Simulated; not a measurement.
**NH2O+ (triplet): one geometry, many settings**

What do other methods and options give for NH2O+ (triplet) at this geometry, and how long do they take?

Program: an electronic-structure code, Gaussian basis. Level of theory: the settings change from run to run. These are calculated values, not measurements.

18 further runs of the same task are left out: 9 that didn't finish, 9 set aside as unsound or not needed.

## Step 1: The system

The geometry is a PBE0/def2-TZVP stationary point (not a proven minimum) of the parent state, kept for this charge and spin.

4 atoms, charge 1, spin multiplicity 3.

Atoms are counted from 1 here; the program's logs count them from 0.

Bond lengths: N1–O2 1.262 Å, N1–H3 1.014 Å, N1–H4 1.014 Å. Angles: O2–N1–H3 120.2°, O2–N1–H4 120.2°, H3–N1–H4 119.6°.

## Step 2: MP2 on UHF/cc-pVDZ

in.yaml

```yaml
crystal:
  periodic: [false, false, false]
  atoms:
    - {symbol: N, position_ang: [0.000000, 0.000000, 0.598418]}
    - {symbol: O, position_ang: [0.000000, 0.000000, -0.663532]}
    - {symbol: H, position_ang: [0.000000, 0.876220, 1.108323]}
    - {symbol: H, position_ang: [0.000000, -0.876220, 1.108323]}
basis:
  gaussian: {orbitals: cc-pVDZ}
total_charge: 1
magnetization: {spin_polarized: true, initial_magnetization: 2}
correlation: {method: mp2, electrons: valence}
accuracy: high
output: {forces: true}
```

Started as:

```console
$ dft run in.yaml --threads 1 --pin off --events-out ev --progress --plain --max-ram 2393MiB
```

Log:

```text
Functional definition: HF
  name "HF"
  cite "Fock, Z. Phys. 61, 126 (1930) doi:10.1007/BF01340294"
  parent pbe
  exchange = exact_x
  correlation = 0
796 factors; integrals over basis functions are off by at most 3.4e-9 eV
mean field evaluation 1: about -3536.8596 eV, gradient 1.9e1 eV
mean field evaluation 2: about -3536.8601 eV, gradient 1.9e1 eV
mean field evaluation 4: about -3539.1543 eV, gradient 3.4e0 eV
mean field evaluation 8: about -3539.3151 eV, gradient 2.5e-1 eV
mean field evaluation 16: about -3537.2966 eV, gradient 9.8e-1 eV
mean field -3539.31783270 eV, -130.0675313159 hartree, gradient 1.9e-8 eV, S^2 2.019254; 2 other end points of the search recorded, 0 dependent functions left out
2 core orbitals not correlated: weight in the atoms' cores, before any rotation towards them, 1.000 or more for the frozen orbitals, at most 0.000 for the correlated occupied ones
reference -3539.31783270 eV, -130.0675313159 hartree; 7, 5 occupied and 29, 31 virtual orbitals, 796 factors
second order -7.91362009 eV of doubles, -0.00000000 eV of singles
the calculation of the forces begins
Total energy: -3547.23145280 eV, -130.3583514904 hartree
Atom 0 at     0.000000     0.000000     0.598418 Å, force    -0.000000     0.000000    -0.532104 eV/Å
Atom 1 at     0.000000     0.000000    -0.663532 Å, force     0.000000     0.000000     0.361287 eV/Å
Atom 2 at     0.000000     0.876220     1.108323 Å, force     0.000000     1.143627     0.085409 eV/Å
Atom 3 at     0.000000    -0.876220     1.108323 Å, force     0.000000    -1.143627     0.085409 eV/Å
Dipole moment:    -0.000000    -0.000000     0.543085 e Å
```

Wall time 1.4 s (1 thread of Intel Xeon Platinum 8259CL at 2.50GHz, shared host).

From the report: ⟨S²⟩ of the determinant 2.019 (pure triplet: 2.00).

## Step 3: CCSD(T) on ROHF/cc-pVDZ

Edit in.yaml of step 2 so:

```diff
@@ -10,5 +10,4 @@
 total_charge: 1
-magnetization: {spin_polarized: true, initial_magnetization: 2}
-correlation: {method: mp2, electrons: valence}
-accuracy: high
+magnetization: {spin_polarized: false, initial_magnetization: 2}
+correlation: {method: ccsd_t, electrons: outside_noble_gas, diis_vectors: 2}
 output: {forces: true}
```

Launched as before.

Log:

```text
Functional definition: HF
  name "HF"
  cite "Fock, Z. Phys. 61, 126 (1930) doi:10.1007/BF01340294"
  parent pbe
  exchange = exact_x
  correlation = 0
351 factors; integrals over basis functions are off by at most 1.3e-3 eV
mean field evaluation 1: about -3536.3956 eV, gradient 2.4e1 eV
mean field evaluation 2: about -3536.3961 eV, gradient 2.4e1 eV
mean field evaluation 4: about -3538.8557 eV, gradient 4.3e0 eV
mean field evaluation 8: about -3538.9904 eV, gradient 4.1e-1 eV
mean field evaluation 16: about -3537.9715 eV, gradient 1.9e1 eV
mean field evaluation 32: about -3538.7115 eV, gradient 6.0e0 eV
mean field evaluation 64: about -3538.9928 eV, gradient 1.8e-3 eV
mean field -3538.99277159 eV, -130.0555855405 hartree, gradient 1.7e-6 eV, S^2 2.000000; 2 other end points of the search recorded, 0 dependent functions left out
determinant -3538.99277159 eV, -130.0555855405 hartree, with singles and doubles -3547.95090013 eV, -130.3847906925 hartree
determinant -3537.05486628 eV, -129.9843688339 hartree, with singles and doubles -3545.19866213 eV, -130.2836478114 hartree
2 core orbitals not correlated: weight in the atoms' cores, before any rotation towards them, 1.000 or more for the frozen orbitals, at most 0.000 for the correlated occupied ones
reference -3538.99277159 eV, -130.0555855405 hartree; 7, 5 occupied and 29, 31 virtual orbitals, 351 factors
second order -8.08230541 eV of doubles, -0.20801716 eV of singles
cycle   1  -8.95787122 eV  change    2.6e-4 eV  update   6.7e-4
cycle   2  -8.95801597 eV  change   -1.4e-4 eV  update   3.9e-4
cycle   3  -8.95783691 eV  change    1.8e-4 eV  update   1.5e-4
cycle   4  -8.95791416 eV  change   -7.7e-5 eV  update   6.8e-5
cycle   5  -8.95803716 eV  change   -1.2e-4 eV  update   3.8e-5
cycle   6  -8.95808258 eV  change   -4.5e-5 eV  update   1.3e-5
cycle   7  -8.95810544 eV  change   -2.3e-5 eV  update   6.8e-6
cycle   8  -8.95811434 eV  change   -8.9e-6 eV  update   3.1e-6
cycle   9  -8.95811344 eV  change    9.0e-7 eV  update   1.5e-6
cycle  10  -8.95811147 eV  change    2.0e-6 eV  update   9.8e-7
perturbative correction -0.21928611 eV, -0.0080586161 hartree
the calculation of the forces begins
Total energy: -3548.17016918 eV, -130.3928486811 hartree
Atom 0 at     0.000000     0.000000     0.598418 Å, force    -0.000000     0.000000     0.016387 eV/Å
Atom 1 at     0.000000     0.000000    -0.663532 Å, force    -0.000000    -0.000000    -0.507178 eV/Å
Atom 2 at     0.000000     0.876220     1.108323 Å, force     0.000000     1.228803     0.245395 eV/Å
Atom 3 at     0.000000    -0.876220     1.108323 Å, force    -0.000000    -1.228803     0.245395 eV/Å
Dipole moment:     0.000000    -0.000000     0.586923 e Å
```

Wall time 5.5 s (1 thread of Intel Xeon Platinum 8259CL at 2.50GHz, shared host).

From the report: correlation -9.1774 eV; T1 0.033; largest double amplitude 0.05.

## Step 4: MRCISD+Q(relaxed)(2,5)/6-31G

Edit in.yaml of step 3 so:

```diff
@@ -8,6 +8,6 @@
 basis:
-  gaussian: {orbitals: cc-pVDZ}
+  gaussian: {orbitals: 6-31G}
 total_charge: 1
 magnetization: {spin_polarized: false, initial_magnetization: 2}
-correlation: {method: ccsd_t, electrons: outside_noble_gas, diis_vectors: 2}
-output: {forces: true}
+correlation: {method: fic_mrcisd_q_relaxed, electrons: outside_noble_gas, active_space: {window: {electrons: 2, orbitals: 5}}}
+accuracy: high
```

Same command.

Log:

```text
Functional definition: HF
  name "HF"
  cite "Fock, Z. Phys. 61, 126 (1930) doi:10.1007/BF01340294"
  parent pbe
  exchange = exact_x
  correlation = 0
478 factors; integrals over basis functions are off by at most 3.0e-9 eV
mean field evaluation 1: about -3534.4321 eV, gradient 2.4e1 eV
mean field evaluation 2: about -3534.4499 eV, gradient 2.4e1 eV
mean field evaluation 4: about -3536.9682 eV, gradient 3.3e0 eV
mean field evaluation 8: about -3537.0763 eV, gradient 3.9e-1 eV
mean field evaluation 16: about -3537.0774 eV, gradient 2.3e-7 eV
mean field -3537.07740057 eV, -129.9851969538 hartree, gradient 1.2e-8 eV, S^2 2.000000; 2 other end points of the search recorded, 0 dependent functions left out
reference -3537.07740057 eV, -129.9851969538 hartree; 9, 7 occupied and 13, 15 virtual orbitals, 478 factors
state -3537.11900850 eV, -129.9867260169 hartree
contracted CI cycle   1: correlation 0.00000000 eV, 0.0000000000 hartree, residual 2.15e1 eV
contracted CI cycle   2: correlation -5.05857540 eV, -0.1858992170 hartree, residual 4.07e0 eV
contracted CI cycle   3: correlation -5.32912266 eV, -0.1958416457 hartree, residual 1.35e0 eV
contracted CI cycle   4: correlation -5.36528244 eV, -0.1971704928 hartree, residual 5.21e-1 eV
contracted CI cycle   5: correlation -5.37209337 eV, -0.1974207902 hartree, residual 2.46e-1 eV
contracted CI cycle   6: correlation -5.37331573 eV, -0.1974657108 hartree, residual 9.31e-2 eV
contracted CI cycle   7: correlation -5.37346476 eV, -0.1974711878 hartree, residual 2.91e-2 eV
contracted CI cycle   8: correlation -5.37348105 eV, -0.1974717865 hartree, residual 1.15e-2 eV
contracted CI cycle   9: correlation -5.37348359 eV, -0.1974718798 hartree, residual 4.63e-3 eV
contracted CI cycle  10: correlation -5.37348400 eV, -0.1974718948 hartree, residual 1.62e-3 eV
contracted CI cycle  11: correlation -5.37348405 eV, -0.1974718966 hartree, residual 4.85e-4 eV
contracted CI cycle  12: correlation -5.37348405 eV, -0.1974718967 hartree, residual 1.53e-4 eV
contracted CI cycle  13: correlation -5.37348405 eV, -0.1974718967 hartree, residual 4.44e-5 eV
contracted CI cycle  14: correlation -5.37348405 eV, -0.1974718967 hartree, residual 1.26e-5 eV
contracted CI cycle  15: correlation -5.37348405 eV, -0.1974718967 hartree, residual 3.67e-6 eV
contracted CI cycle  16: correlation -5.37348405 eV, -0.1974718967 hartree, residual 1.15e-6 eV
state -3537.11900850 eV, -129.9867260169 hartree; corrected -3542.91593233 eV, -130.1997590384 hartree
WARN: 1 active orbitals are nearly empty or full. The corrections depend on them more than the energy does, and are more stable in an active space without them
Total energy: -3542.91593233 eV, -130.1997590384 hartree
```

Wall time 2 s (1 thread of Intel Xeon Platinum 8259CL at 2.50GHz, shared host).

From the report: 8 determinants; active occupations 1.00, 1.00, 0.00, 0.00, 0.00. The report marks this result as in doubt.

## Step 5: CCSD on ROHF/cc-pVDZ

Edit in.yaml of step 4 so:

```diff
@@ -8,6 +8,6 @@
 basis:
-  gaussian: {orbitals: 6-31G}
+  gaussian: {orbitals: cc-pVDZ}
 total_charge: 1
 magnetization: {spin_polarized: false, initial_magnetization: 2}
-correlation: {method: fic_mrcisd_q_relaxed, electrons: outside_noble_gas, active_space: {window: {electrons: 2, orbitals: 5}}}
+correlation: {method: ccsd, electrons: all}
 accuracy: high
```

The command is unchanged.

Log:

```text
Functional definition: HF
  name "HF"
  cite "Fock, Z. Phys. 61, 126 (1930) doi:10.1007/BF01340294"
  parent pbe
  exchange = exact_x
  correlation = 0
796 factors; integrals over basis functions are off by at most 3.4e-9 eV
mean field evaluation 1: about -3536.3956 eV, gradient 2.4e1 eV
mean field evaluation 2: about -3536.3961 eV, gradient 2.4e1 eV
mean field evaluation 4: about -3538.8558 eV, gradient 4.3e0 eV
mean field evaluation 8: about -3538.9904 eV, gradient 4.1e-1 eV
mean field evaluation 16: about -3538.9928 eV, gradient 9.3e-9 eV
mean field evaluation 32: about -3537.2212 eV, gradient 1.3e0 eV
mean field evaluation 64: about -3538.9928 eV, gradient 8.4e-3 eV
mean field -3538.99280621 eV, -130.0555868128 hartree, gradient 9.3e-9 eV, S^2 2.000000; 2 other end points of the search recorded, 0 dependent functions left out
determinant -3538.99280621 eV, -130.0555868128 hartree, with singles and doubles -3548.06094452 eV, -130.3888347489 hartree
determinant -3537.05489547 eV, -129.9843699064 hartree, with singles and doubles -3545.30768468 eV, -130.2876543161 hartree
reference -3538.99280621 eV, -130.0555868128 hartree; 9, 7 occupied and 29, 31 virtual orbitals, 796 factors
second order -8.20268945 eV of doubles, -0.20957445 eV of singles
cycle   1  -9.06785879 eV  change    2.8e-4 eV  update   6.7e-4
cycle   2  -9.06800667 eV  change   -1.5e-4 eV  update   3.9e-4
cycle   3  -9.06782198 eV  change    1.8e-4 eV  update   1.5e-4
cycle   4  -9.06790995 eV  change   -8.8e-5 eV  update   6.9e-5
cycle   5  -9.06807023 eV  change   -1.6e-4 eV  update   2.2e-5
cycle   6  -9.06810153 eV  change   -3.1e-5 eV  update   7.9e-6
cycle   7  -9.06809627 eV  change    5.3e-6 eV  update   2.4e-6
cycle   8  -9.06809541 eV  change    8.6e-7 eV  update   6.7e-7
cycle   9  -9.06809584 eV  change   -4.3e-7 eV  update   2.1e-7
cycle  10  -9.06809579 eV  change    4.8e-8 eV  update   7.8e-8
cycle  11  -9.06809586 eV  change   -6.5e-8 eV  update   3.7e-8
cycle  12  -9.06809585 eV  change    8.9e-9 eV  update   1.9e-8
cycle  13  -9.06809580 eV  change    4.8e-8 eV  update   5.7e-8
cycle  14  -9.06809579 eV  change    8.3e-9 eV  update   1.5e-8
cycle  15  -9.06809579 eV  change    2.6e-9 eV  update   4.6e-9
cycle  16  -9.06809579 eV  change    2.5e-9 eV  update   1.8e-9
cycle  17  -9.06809579 eV  change   2.2e-10 eV  update  7.0e-10
Total energy: -3548.06090200 eV, -130.3888331863 hartree
```

Wall time 3.5 s (1 thread of Intel Xeon Platinum 8259CL at 2.50GHz, shared host).

From the report: correlation -9.0681 eV; T1 0.028; largest double amplitude 0.05.

## Step 6: BCCD(T) on UHF/cc-pVDZ

Edit in.yaml of step 5 so:

```diff
@@ -8,6 +8,7 @@
 basis:
-  gaussian: {orbitals: cc-pVDZ}
+  gaussian: {orbitals: cc-pVDZ, point_charges: [{charge: -1.00, position_ang: [4.206, 0.715, -0.933]}]}
 total_charge: 1
-magnetization: {spin_polarized: false, initial_magnetization: 2}
-correlation: {method: ccsd, electrons: all}
-accuracy: high
+magnetization: {spin_polarized: true, initial_magnetization: 2}
+correlation: {method: bccd_t, electrons: all}
+scf: {omitted_lower_state_checks: [cluster_reference]}
+output: {forces: true}
```

Same command.

Log:

```text
Functional definition: HF
  name "HF"
  cite "Fock, Z. Phys. 61, 126 (1930) doi:10.1007/BF01340294"
  parent pbe
  exchange = exact_x
  correlation = 0
these checks for a lower state are left out or cut short: cluster_reference
351 factors; integrals over basis functions are off by at most 1.3e-3 eV
mean field evaluation 1: about -3540.0190 eV, gradient 1.9e1 eV
mean field evaluation 2: about -3540.0194 eV, gradient 1.9e1 eV
mean field evaluation 4: about -3542.2421 eV, gradient 3.2e0 eV
mean field evaluation 8: about -3542.3882 eV, gradient 2.5e-1 eV
mean field evaluation 16: about -3540.4178 eV, gradient 9.8e-1 eV
mean field -3542.39091239 eV, -130.1804649116 hartree, gradient 2.4e-6 eV, S^2 2.019469; 1 other end points of the search recorded, 0 dependent functions left out
reference -3542.39091239 eV, -130.1804649116 hartree; 9, 7 occupied and 29, 31 virtual orbitals, 351 factors
second order -8.05264373 eV of doubles, -0.00000000 eV of singles
cycle   1  -8.45427962 eV  change   -4.0e-1 eV  update   7.0e-2
cycle   2  -8.70455237 eV  change   -2.5e-1 eV  update   2.6e-2
cycle   3  -8.76591643 eV  change   -6.1e-2 eV  update   1.9e-2
cycle   4  -8.75442426 eV  change    1.1e-2 eV  update   9.6e-3
cycle   5  -8.74333423 eV  change    1.1e-2 eV  update   4.5e-3
cycle   6  -8.74173961 eV  change    1.6e-3 eV  update   1.5e-3
cycle   7  -8.74129402 eV  change    4.5e-4 eV  update   4.3e-4
cycle   8  -8.74100392 eV  change    2.9e-4 eV  update   1.5e-4
cycle   9  -8.74098561 eV  change    1.8e-5 eV  update   5.5e-5
cycle  10  -8.74096810 eV  change    1.8e-5 eV  update   2.8e-5
cycle  11  -8.74099152 eV  change   -2.3e-5 eV  update   1.7e-5
cycle  12  -8.74098777 eV  change    3.7e-6 eV  update   1.1e-5
cycle  13  -8.74099306 eV  change   -5.3e-6 eV  update   6.4e-6
cycle  14  -8.74098730 eV  change    5.8e-6 eV  update   3.2e-6
cycle  15  -8.74098688 eV  change    4.2e-7 eV  update   1.1e-6
cycle  16  -8.74098689 eV  change   -9.6e-9 eV  update   4.0e-7
perturbative correction -0.23835214 eV, -0.0087592796 hartree
the calculation of the forces begins
Total energy: -3551.37025142 eV, -130.5104495345 hartree
Atom 0 at     0.000000     0.000000     0.598418 Å, force    -0.033321     0.014921     0.003291 eV/Å
Atom 1 at     0.000000     0.000000    -0.663532 Å, force     0.224522     0.015175    -0.457341 eV/Å
Atom 2 at     0.000000     0.876220     1.108323 Å, force     0.236919     1.140153     0.128172 eV/Å
Atom 3 at     0.000000    -0.876220     1.108323 Å, force     0.181273    -1.078248     0.120663 eV/Å
Dipole moment:     0.033877     0.008380     0.559377 e Å
Checks for a lower state left out: cluster_reference
```

Run time: 8.5 s. Hardware: 1 thread of Intel Xeon Platinum 8259CL at 2.50GHz, shared host.

From the report: ⟨S²⟩ of the determinant 2.019 (pure triplet: 2.00); correlation -8.9793 eV; largest double amplitude 0.05.

## Step 7: The runs in one table

Where basis and cores are those of an earlier UCCSDT(Q)/cc-pVDZ run (-3548.2111 eV), and the state is the same kind, the miss against it is given. † marks a result that the program doubts.

```tsv
level	correlated	functions	energy (eV)	from UCCSDT(Q) (meV)	time
MP2 on UHF/cc-pVDZ	valence	38	-3547.2315	979.7	1.4 s
CCSD(T) on ROHF/cc-pVDZ	outside noble gas	38	-3548.1702	41.0	5.5 s
MRCISD+Q(relaxed)(2,5)/6-31G †	outside noble gas	22	-3542.9159		2 s
CCSD on ROHF/cc-pVDZ	all	38	-3548.0609		3.5 s
BCCD(T) on UHF/cc-pVDZ (beside a point charge)	all	38	-3551.3703		8.5 s
```

## Step 8: Results

| quantity | value |
| --- | --- |
| runs | 5 |
| quickest | MP2 on UHF/cc-pVDZ, 1.4 s |
| slowest | BCCD(T) on UHF/cc-pVDZ (beside a point charge), 8.5 s |

What this shows: Total energies in different bases, with other cores or another treatment of relativity can't be set against each other. BCCD(T) on UHF/cc-pVDZ (beside a point charge) took 6 times as long as MP2 on UHF/cc-pVDZ; the jobs differ in more than the method. Among the correlated runs with a miss given, it spans +41 to +980 meV.
